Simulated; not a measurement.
# AlCl₂ (doublet): PBE, BLYP, r2SCAN, B97M-V, PBE0, B3LYP, wB97M-V, B2PLYP over vertical spin and charge gaps, def2-QZVPP, part 2 of 3

Gaussian basis; def2-QZVPP, all electrons in the functionals, frozen cores in the correlation of double hybrids and RPA.

### Step 14. B97M-V, charge 0, doublet

File in.yaml:

```yaml
crystal:
  periodic: [false, false, false]
  atoms:
    - {symbol: Al, position_ang: [0.000000, -0.773386, 0.000000]}
    - {symbol: Cl, position_ang: [0.000000, 0.294293, -1.811338]}
    - {symbol: Cl, position_ang: [0.000000, 0.294293, 1.811338]}
basis:
  gaussian: {orbitals: "def2-QZVPP.json"}
magnetization: {spin_polarized: true, initial_magnetization: 1}
hamiltonian: {xc: {name: B97M-V}}
```

Started as:

```console
$ dft run in.yaml --threads 1 --pin off --events-out ev --progress --plain --max-ram 2393MiB
```

What it wrote, shortened:

```text
Functional definition: B97M-V
  name "B97M-V"
  cite "Mardirossian & Head-Gordon, J. Chem. Phys. 142, 074111 (2015) doi:10.1063/1.4907719"
  cite "Becke, J. Chem. Phys. 107, 8554 (1997) doi:10.1063/1.475007"
  cite "Vydrov & Van Voorhis, J. Chem. Phys. 133, 244103 (2010) doi:10.1063/1.3521275"
  # Of w^i u^j: cxij and so on, Table III.
[...]
  gx(w, u) = cx00 + cx01*u + cx02*u^2 + (cx10 + cx11*u)*w
[...]
  gos(w, u) = cos00 + cos01*u + cos03*u^3 + cos10*w + cos32*w^3*u^2
[...]
      + integral(e_c_pw_mod_opposite_spin*gos(b97_w_opposite, b97_u_opposite)) + vv10(b, c)
1006 factors; their error is unknown
[...]
mean field -31638.70916097 eV, -1162.7011161783 hartree, gradient 1.0e-5 eV, S^2 0.751592; 0 other end points of the search recorded, 0 dependent functions left out
reference -31638.70921732 eV, -1162.7011182492 hartree; 24, 23 occupied and 186, 187 virtual orbitals, 1006 factors
Total energy: -31638.70921732 eV, -1162.7011182492 hartree
```

Wall time 24 s (1 thread of Arm Neoverse V2, shared host); peak memory 0.4 GiB.

From the report: ⟨S²⟩ of the determinant 0.752 (pure doublet: 0.75).

### Step 15. B97M-V, charge 0, quartet

Changes to in.yaml since step 14:

```diff
@@ -8,3 +8,3 @@
   gaussian: {orbitals: "def2-QZVPP.json"}
-magnetization: {spin_polarized: true, initial_magnetization: 1}
+magnetization: {spin_polarized: true, initial_magnetization: 3}
 hamiltonian: {xc: {name: B97M-V}}
```

The command is unchanged.

What it wrote, shortened:

```text
Functional definition: B97M-V
  name "B97M-V"
  cite "Mardirossian & Head-Gordon, J. Chem. Phys. 142, 074111 (2015) doi:10.1063/1.4907719"
  cite "Becke, J. Chem. Phys. 107, 8554 (1997) doi:10.1063/1.475007"
  cite "Vydrov & Van Voorhis, J. Chem. Phys. 133, 244103 (2010) doi:10.1063/1.3521275"
  # Of w^i u^j: cxij and so on, Table III.
[...]
  gx(w, u) = cx00 + cx01*u + cx02*u^2 + (cx10 + cx11*u)*w
[...]
  gos(w, u) = cos00 + cos01*u + cos03*u^3 + cos10*w + cos32*w^3*u^2
[...]
      + integral(e_c_pw_mod_opposite_spin*gos(b97_w_opposite, b97_u_opposite)) + vv10(b, c)
1006 factors; their error is unknown
[...]
mean field -31632.60845154 eV, -1162.4769192421 hartree, gradient 3.0e-6 eV, S^2 3.753945; 15 other end points of the search recorded, 0 dependent functions left out
reference -31632.60851853 eV, -1162.4769217038 hartree; 25, 22 occupied and 185, 188 virtual orbitals, 1006 factors
Total energy: -31632.60851853 eV, -1162.4769217038 hartree
```

Run time: 5.6 min. Hardware: 1 thread of Arm Neoverse V2, shared host; peak memory 0.73 GiB.

From the report: ⟨S²⟩ of the determinant 3.754 (pure quartet: 3.75).

From charge 0, doublet: +588.6 kJ/mol.

### Step 16. B97M-V, charge 1, singlet

Changes to in.yaml since step 15:

```diff
@@ -8,3 +8,3 @@
   gaussian: {orbitals: "def2-QZVPP.json"}
-magnetization: {spin_polarized: true, initial_magnetization: 3}
+total_charge: 1
 hamiltonian: {xc: {name: B97M-V}}
```

The command is unchanged.

What it wrote, shortened:

```text
Functional definition: B97M-V
  name "B97M-V"
  cite "Mardirossian & Head-Gordon, J. Chem. Phys. 142, 074111 (2015) doi:10.1063/1.4907719"
  cite "Becke, J. Chem. Phys. 107, 8554 (1997) doi:10.1063/1.475007"
  cite "Vydrov & Van Voorhis, J. Chem. Phys. 133, 244103 (2010) doi:10.1063/1.3521275"
  # Of w^i u^j: cxij and so on, Table III.
[...]
  gx(w, u) = cx00 + cx01*u + cx02*u^2 + (cx10 + cx11*u)*w
[...]
  gos(w, u) = cos00 + cos01*u + cos03*u^3 + cos10*w + cos32*w^3*u^2
[...]
      + integral(e_c_pw_mod_opposite_spin*gos(b97_w_opposite, b97_u_opposite)) + vv10(b, c)
1006 factors; their error is unknown
[...]
mean field -31629.97666682 eV, -1162.3802029374 hartree, gradient 2.9e-5 eV, S^2 0.000000; 0 other end points of the search recorded, 0 dependent functions left out
reference -31629.97671917 eV, -1162.3802048614 hartree; 23, 23 occupied and 187, 187 virtual orbitals, 1006 factors
Total energy: -31629.97671917 eV, -1162.3802048614 hartree
```

It took 12 s on 1 thread of Arm Neoverse V2, shared host; peak memory 0.29 GiB.

From charge 0, doublet: +842.6 kJ/mol.

### Step 17. B97M-V, charge 1, triplet

Changes to in.yaml since step 16:

```diff
@@ -9,2 +9,3 @@
 total_charge: 1
+magnetization: {spin_polarized: true, initial_magnetization: 2}
 hamiltonian: {xc: {name: B97M-V}}
```

Same command.

What it wrote, shortened:

```text
Functional definition: B97M-V
  name "B97M-V"
  cite "Mardirossian & Head-Gordon, J. Chem. Phys. 142, 074111 (2015) doi:10.1063/1.4907719"
  cite "Becke, J. Chem. Phys. 107, 8554 (1997) doi:10.1063/1.475007"
  cite "Vydrov & Van Voorhis, J. Chem. Phys. 133, 244103 (2010) doi:10.1063/1.3521275"
  # Of w^i u^j: cxij and so on, Table III.
[...]
  gx(w, u) = cx00 + cx01*u + cx02*u^2 + (cx10 + cx11*u)*w
[...]
  gos(w, u) = cos00 + cos01*u + cos03*u^3 + cos10*w + cos32*w^3*u^2
[...]
      + integral(e_c_pw_mod_opposite_spin*gos(b97_w_opposite, b97_u_opposite)) + vv10(b, c)
1006 factors; their error is unknown
[...]
mean field -31627.31123540 eV, -1162.2822501395 hartree, gradient 7.0e-6 eV, S^2 2.004030; 11 other end points of the search recorded, 0 dependent functions left out
reference -31627.31129464 eV, -1162.2822523166 hartree; 24, 22 occupied and 186, 188 virtual orbitals, 1006 factors
Total energy: -31627.31129464 eV, -1162.2822523166 hartree
```

It took 2.7 min on 1 thread of Arm Neoverse V2, shared host; peak memory 0.72 GiB.

From the report: ⟨S²⟩ of the determinant 2.004 (pure triplet: 2.00).

From charge 0, doublet: +1099.7 kJ/mol.

### Step 18. PBE0, charge 0, doublet

Changes to in.yaml since step 17:

```diff
@@ -8,4 +8,4 @@
   gaussian: {orbitals: "def2-QZVPP.json"}
-total_charge: 1
-magnetization: {spin_polarized: true, initial_magnetization: 2}
-hamiltonian: {xc: {name: B97M-V}}
+magnetization: {spin_polarized: true, initial_magnetization: 1}
+hamiltonian: {xc: {name: PBE0}}
+output: {orbitals: {seedname: orbitals}}
```

The command is unchanged.

What it wrote, shortened:

```text
Functional definition: PBE0
  name "PBE0"
  cite "Adamo & Barone, J. Chem. Phys. 110, 6158 (1999) doi:10.1063/1.478522"
  cite "Perdew, Burke & Ernzerhof, Phys. Rev. Lett. 77, 3865 (1996) doi:10.1103/PhysRevLett.77.3865"
  parent pbe
[...]
1133 factors; their error is unknown
[...]
mean field -31635.55702178 eV, -1162.5852771996 hartree, gradient 5.2e-5 eV, S^2 0.751923; 0 other end points of the search recorded, 0 dependent functions left out
reference -31635.55705071 eV, -1162.5852782629 hartree; 24, 23 occupied and 186, 187 virtual orbitals, 1133 factors
Total energy: -31635.55705071 eV, -1162.5852782629 hartree
```

Wall time 11 s (1 thread of Arm Neoverse V2, shared host); peak memory 0.55 GiB.

From the report: ⟨S²⟩ of the determinant 0.752 (pure doublet: 0.75).

### Step 19. PBE0, charge 0, quartet

Changes to in.yaml since step 18:

```diff
@@ -8,3 +8,3 @@
   gaussian: {orbitals: "def2-QZVPP.json"}
-magnetization: {spin_polarized: true, initial_magnetization: 1}
+magnetization: {spin_polarized: true, initial_magnetization: 3}
 hamiltonian: {xc: {name: PBE0}}
```

Launched as before.

What it wrote, shortened:

```text
Functional definition: PBE0
  name "PBE0"
  cite "Adamo & Barone, J. Chem. Phys. 110, 6158 (1999) doi:10.1063/1.478522"
  cite "Perdew, Burke & Ernzerhof, Phys. Rev. Lett. 77, 3865 (1996) doi:10.1103/PhysRevLett.77.3865"
  parent pbe
[...]
1133 factors; their error is unknown
[...]
mean field -31629.57548534 eV, -1162.3654597901 hartree, gradient 6.1e-6 eV, S^2 3.757083; 4 other end points of the search recorded, 0 dependent functions left out
reference -31629.57552131 eV, -1162.3654611117 hartree; 25, 22 occupied and 185, 188 virtual orbitals, 1133 factors
Total energy: -31629.57552131 eV, -1162.3654611117 hartree
```

It took 40 s on 1 thread of Arm Neoverse V2, shared host; peak memory 0.8 GiB.

From the report: ⟨S²⟩ of the determinant 3.757 (pure quartet: 3.75).

From charge 0, doublet: +577.1 kJ/mol.

### Step 20. PBE0, charge 1, singlet

Changes to in.yaml since step 19:

```diff
@@ -8,3 +8,3 @@
   gaussian: {orbitals: "def2-QZVPP.json"}
-magnetization: {spin_polarized: true, initial_magnetization: 3}
+total_charge: 1
 hamiltonian: {xc: {name: PBE0}}
```

The command is unchanged.

What it wrote, shortened:

```text
Functional definition: PBE0
  name "PBE0"
  cite "Adamo & Barone, J. Chem. Phys. 110, 6158 (1999) doi:10.1063/1.478522"
  cite "Perdew, Burke & Ernzerhof, Phys. Rev. Lett. 77, 3865 (1996) doi:10.1103/PhysRevLett.77.3865"
  parent pbe
[...]
1133 factors; their error is unknown
[...]
mean field -31626.68049563 eV, -1162.2590708803 hartree, gradient 5.7e-5 eV, S^2 0.000000; 0 other end points of the search recorded, 0 dependent functions left out
reference -31626.68052311 eV, -1162.2590718903 hartree; 23, 23 occupied and 187, 187 virtual orbitals, 1133 factors
Total energy: -31626.68052311 eV, -1162.2590718903 hartree
```

It took 6 s on 1 thread of Arm Neoverse V2, shared host; peak memory 0.43 GiB.

From charge 0, doublet: +856.5 kJ/mol.

### Step 21. PBE0, charge 1, triplet

Changes to in.yaml since step 20:

```diff
@@ -9,2 +9,3 @@
 total_charge: 1
+magnetization: {spin_polarized: true, initial_magnetization: 2}
 hamiltonian: {xc: {name: PBE0}}
```

Launched as before.

What it wrote, shortened:

```text
Functional definition: PBE0
  name "PBE0"
  cite "Adamo & Barone, J. Chem. Phys. 110, 6158 (1999) doi:10.1063/1.478522"
  cite "Perdew, Burke & Ernzerhof, Phys. Rev. Lett. 77, 3865 (1996) doi:10.1103/PhysRevLett.77.3865"
  parent pbe
[...]
1133 factors; their error is unknown
[...]
mean field -31624.04239242 eV, -1162.1621223755 hartree, gradient 5.9e-6 eV, S^2 2.008204; 4 other end points of the search recorded, 0 dependent functions left out
reference -31624.04242304 eV, -1162.1621235008 hartree; 24, 22 occupied and 186, 188 virtual orbitals, 1133 factors
Total energy: -31624.04242304 eV, -1162.1621235008 hartree
```

Wall time 36 s (1 thread of Arm Neoverse V2, shared host); peak memory 0.79 GiB.

From the report: ⟨S²⟩ of the determinant 2.008 (pure triplet: 2.00).

From charge 0, doublet: +1111.0 kJ/mol.

### Step 22. B3LYP, charge 0, doublet

Changes to in.yaml since step 21:

```diff
@@ -8,5 +8,3 @@
   gaussian: {orbitals: "def2-QZVPP.json"}
-total_charge: 1
-magnetization: {spin_polarized: true, initial_magnetization: 2}
-hamiltonian: {xc: {name: PBE0}}
-output: {orbitals: {seedname: orbitals}}
+magnetization: {spin_polarized: true, initial_magnetization: 1}
+hamiltonian: {xc: {name: B3LYP}}
```

Launched as before.

What it wrote, shortened:

```text
Functional definition: B3LYP
  name "B3LYP"
  cite "Stephens, Devlin, Chabalowski & Frisch, J. Phys. Chem. 98, 11623 (1994) doi:10.1021/j100096a001"
  cite "Becke, Phys. Rev. A 38, 3098 (1988) doi:10.1103/PhysRevA.38.3098"
  cite "Lee, Yang & Parr, Phys. Rev. B 37, 785 (1988) doi:10.1103/PhysRevB.37.785"
  cite "Vosko, Wilk & Nusair, Can. J. Phys. 58, 1200 (1980) doi:10.1139/p80-159"
[...]
1088 factors; their error is unknown
[...]
mean field -31648.28670431 eV, -1163.0530844043 hartree, gradient 2.9e-5 eV, S^2 0.751582; 0 other end points of the search recorded, 0 dependent functions left out
reference -31648.28691712 eV, -1163.0530922248 hartree; 24, 23 occupied and 186, 187 virtual orbitals, 1088 factors
Total energy: -31648.28691712 eV, -1163.0530922248 hartree
```

Wall time 11 s (1 thread of Arm Neoverse V2, shared host); peak memory 0.54 GiB.

From the report: ⟨S²⟩ of the determinant 0.752 (pure doublet: 0.75).

### Step 23. B3LYP, charge 0, quartet

Changes to in.yaml since step 22:

```diff
@@ -8,3 +8,3 @@
   gaussian: {orbitals: "def2-QZVPP.json"}
-magnetization: {spin_polarized: true, initial_magnetization: 1}
+magnetization: {spin_polarized: true, initial_magnetization: 3}
 hamiltonian: {xc: {name: B3LYP}}
```

Launched as before.

What it wrote, shortened:

```text
Functional definition: B3LYP
  name "B3LYP"
  cite "Stephens, Devlin, Chabalowski & Frisch, J. Phys. Chem. 98, 11623 (1994) doi:10.1021/j100096a001"
  cite "Becke, Phys. Rev. A 38, 3098 (1988) doi:10.1103/PhysRevA.38.3098"
  cite "Lee, Yang & Parr, Phys. Rev. B 37, 785 (1988) doi:10.1103/PhysRevB.37.785"
  cite "Vosko, Wilk & Nusair, Can. J. Phys. 58, 1200 (1980) doi:10.1139/p80-159"
[...]
1088 factors; their error is unknown
[...]
mean field -31642.27335522 eV, -1162.8320979012 hartree, gradient 8.8e-6 eV, S^2 3.756110; 7 other end points of the search recorded, 0 dependent functions left out
reference -31642.27357955 eV, -1162.8321061451 hartree; 25, 22 occupied and 185, 188 virtual orbitals, 1088 factors
Total energy: -31642.27357955 eV, -1162.8321061451 hartree
```

Run time: 62 s. Hardware: 1 thread of Arm Neoverse V2, shared host; peak memory 0.78 GiB.

From the report: ⟨S²⟩ of the determinant 3.756 (pure quartet: 3.75).

From charge 0, doublet: +580.2 kJ/mol.

### Step 24. B3LYP, charge 1, singlet

Changes to in.yaml since step 23:

```diff
@@ -8,3 +8,3 @@
   gaussian: {orbitals: "def2-QZVPP.json"}
-magnetization: {spin_polarized: true, initial_magnetization: 3}
+total_charge: 1
 hamiltonian: {xc: {name: B3LYP}}
```

The command is unchanged.

What it wrote, shortened:

```text
Functional definition: B3LYP
  name "B3LYP"
  cite "Stephens, Devlin, Chabalowski & Frisch, J. Phys. Chem. 98, 11623 (1994) doi:10.1021/j100096a001"
  cite "Becke, Phys. Rev. A 38, 3098 (1988) doi:10.1103/PhysRevA.38.3098"
  cite "Lee, Yang & Parr, Phys. Rev. B 37, 785 (1988) doi:10.1103/PhysRevB.37.785"
  cite "Vosko, Wilk & Nusair, Can. J. Phys. 58, 1200 (1980) doi:10.1139/p80-159"
[...]
1088 factors; their error is unknown
[...]
mean field -31639.43680233 eV, -1162.7278565049 hartree, gradient 7.0e-5 eV, S^2 0.000000; 0 other end points of the search recorded, 0 dependent functions left out
reference -31639.43702701 eV, -1162.7278647620 hartree; 23, 23 occupied and 187, 187 virtual orbitals, 1088 factors
Total energy: -31639.43702701 eV, -1162.7278647620 hartree
```

Wall time 5.5 s (1 thread of Arm Neoverse V2, shared host); peak memory 0.35 GiB.

From charge 0, doublet: +853.9 kJ/mol.

### Step 25. B3LYP, charge 1, triplet

Changes to in.yaml since step 24:

```diff
@@ -9,2 +9,3 @@
 total_charge: 1
+magnetization: {spin_polarized: true, initial_magnetization: 2}
 hamiltonian: {xc: {name: B3LYP}}
```

The command is unchanged.

What it wrote, shortened:

```text
Functional definition: B3LYP
  name "B3LYP"
  cite "Stephens, Devlin, Chabalowski & Frisch, J. Phys. Chem. 98, 11623 (1994) doi:10.1021/j100096a001"
  cite "Becke, Phys. Rev. A 38, 3098 (1988) doi:10.1103/PhysRevA.38.3098"
  cite "Lee, Yang & Parr, Phys. Rev. B 37, 785 (1988) doi:10.1103/PhysRevB.37.785"
  cite "Vosko, Wilk & Nusair, Can. J. Phys. 58, 1200 (1980) doi:10.1139/p80-159"
[...]
1088 factors; their error is unknown
[...]
mean field -31636.86200705 eV, -1162.6332345240 hartree, gradient 2.7e-6 eV, S^2 2.006549; 5 other end points of the search recorded, 0 dependent functions left out
reference -31636.86223362 eV, -1162.6332428502 hartree; 24, 22 occupied and 186, 188 virtual orbitals, 1088 factors
Total energy: -31636.86223362 eV, -1162.6332428502 hartree
```

Run time: 54 s. Hardware: 1 thread of Arm Neoverse V2, shared host; peak memory 0.78 GiB.

From the report: ⟨S²⟩ of the determinant 2.007 (pure triplet: 2.00).

From charge 0, doublet: +1102.3 kJ/mol.

(Continued in part 3 of 3.)
